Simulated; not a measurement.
In DFT-LDA with PAW potentials, LaSi$_{2}$ in the tetragonal phase (I4_1/amd; La on 4b, Si on 8e) relaxes to a = 4.230 Å, c = 13.802 Å. Its formation energy from the elements is -0.72 eV/atom, with no fitted shifts.

Electronic character: metallic (no gap).

The bulk modulus is 88.6 GPa.

Measured, for comparison: ΔH_f (eV/atom) -0.59 [room temperature; 298 K; as given in Amanda Wang, Ryan Kingsbury, Matthew McDermott et al., Scientific Reports (2021), doi:10.1038/s41598-021-94550-5] against -0.72. The calculation is for a static lattice.

The first step of the workflow began from a Materials Project structure, measured or hypothetical; the Crystallography Open Database files this formula in space group No. 141, but the cells were not matched. Its standing as an ambient phase is unchecked. The cell was relaxed with LDA under the symmetry of its start; whether a distortion lowers the energy is not shown. The references are the lowest solids computed at this level, not always the standard phases. Scalar-relativistic: spin–orbit coupling is off unless named, which matters more the heavier the elements.

Potentials: the later of the program's two PAW sets.
